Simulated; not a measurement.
# Computed properties of RbH

RbH:
```cif
data_HRb
_chemical_formula_sum 'Rb1 H1'
_space_group_name_H-M_alt 'P 1'
_space_group_IT_number 1
_cell_length_a 4.19000
_cell_length_b 4.19000
_cell_length_c 4.19000
_cell_angle_alpha 60.000
_cell_angle_beta 60.000
_cell_angle_gamma 60.000
loop_
_space_group_symop_operation_xyz
  'x, y, z'
loop_
_atom_site_label
_atom_site_type_symbol
_atom_site_fract_x
_atom_site_fract_y
_atom_site_fract_z
_atom_site_occupancy
Rb1 Rb 0.50000 0.50000 0.50000 1
H1 H 0.00000 0.00000 0.00000 1
```

Space group Fm-3m (No. 225), rock salt; conventional cell a = b = c = 5.9256 Å, α = β = γ = 90.00°.

Method: the unnamed program at the PBEsol level (PAW). Structure relaxed to zero pressure with the same functional. Other levels are named where they apply.

**Cell and energy**

Volume per atom: 26.01 Å³
Density: 2.76 g/cm³
Formation energy from the elements (no fitted shifts): -0.18 eV/atom

**Electronic structure**

- Band gap = 2.69 eV (direct)
- Valence-band maximum = at L
- Conduction-band minimum = at L (4 equivalent valleys)
- Electron effective mass = 0.31, 0.60, 0.60 mₑ (principal values)
- Electron effective mass with spin–orbit coupling = 0.31, 0.60, 0.60 mₑ (principal values)
- Hole effective mass = 0.40, 1.7, 1.7 mₑ (principal values)
- Hole effective mass with spin–orbit coupling = 0.40, 1.7, 1.7 mₑ (principal values)
- HSE06 gap on the PBEsol cell = 3.90 eV
- Gap with spin–orbit coupling = 2.69 eV

**Mechanics**

* **Bulk modulus (Birch–Murnaghan fit)**: 12.4 GPa
* **Pressure derivative B′**: 3.8
* **Elastic constants (relaxed ions, GPa)**: C11 = 28.2, C12 = 4.6, C44 = 7.7
* **Mechanical stability**: stable (all eigenvalues of C positive)
* **Hill bulk and shear moduli**: 12.4 and 9.1 GPa
* **Young's modulus**: 22.0 GPa
* **Poisson's ratio**: 0.21
* **Debye temperature from the elastic constants**: 202 K

**Dielectric response**

- Electronic dielectric constant ε∞ (DFPT) = 2.96
- Static dielectric constant ε0 (ions relaxed, cell fixed) = 8.40
- Born charges (a third of the trace) = Rb +1.03, H -1.03 e

**Phonons**

- Highest zone-centre frequency (without LO–TO term) = 432 cm^-1
- Zone-centre stability = no imaginary mode at Γ

Measured values beside these (the calculation is for a static lattice, so differences also hold thermal and zero-point effects unless the basis says static lattice):

```tsv
quantity	measured	PBEsol	basis and source
ΔH_f (eV/atom)	-0.27	-0.18	room temperature; 298 K; as given in Amanda Wang, Ryan Kingsbury, Matthew McDermott et al., Scientific Reports (2021), doi:10.1038/s41598-021-94550-5
```

The first step of the workflow began from a Materials Project structure, measured or hypothetical; the Crystallography Open Database files this formula in space group No. 225, but the cells were not matched. Its standing as an ambient phase is unchecked. The cell was relaxed with PBEsol under the symmetry of its start. The references are the lowest solids computed at this level, not always the standard phases (solids in place of the gases). Scalar-relativistic: spin–orbit coupling is off unless named, which matters more the heavier the elements.

Potentials: the later of the program's two PAW sets.
